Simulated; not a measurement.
Chalcopyrite CuGaS2 was calculated with PBE (plane waves, PAW).

Numerical settings: plane-wave cutoff 520 eV, 10×10×10 k mesh, Fermi–Dirac smearing 0.01 eV, no spin polarisation, scalar-relativistic PAW data made under PBE.

Cell (measured lattice):

Space group I-42d (No. 122); a = b = 5.3512 Å, c = 10.4780 Å, α = β = γ = 90.00°

```
atom  site  symmetry       x       y       z
----  ----  --------  ------  ------  ------
Ga      4b      -4..  0.0000  0.0000  0.5000
Cu      4a      -4..  0.0000  0.0000  0.0000
S       8d       .2.  0.2463  0.2500  0.1250
```
(The calculation used a cell of 8 atoms; values per cell refer to that cell.)

Question: Estimate the band gap that the calculation returns.

Answer: 
- band gap = 0.74 eV (direct)

Measured, for comparison: band gap 2.5 eV (temperature not stated, no zero-point or thermal correction, direct or pseudo-direct at Γ; as tabulated in Ghosh et al. (2024), arXiv:2401.16805).

Note: cell and atoms aren't relaxed at this level (largest force component 0.07 eV/Å, pressure 1.7 GPa).

Spin–orbit coupling is not included.

Computed values are for the static lattice.

The program is a quantum-chemistry and plane-wave code.
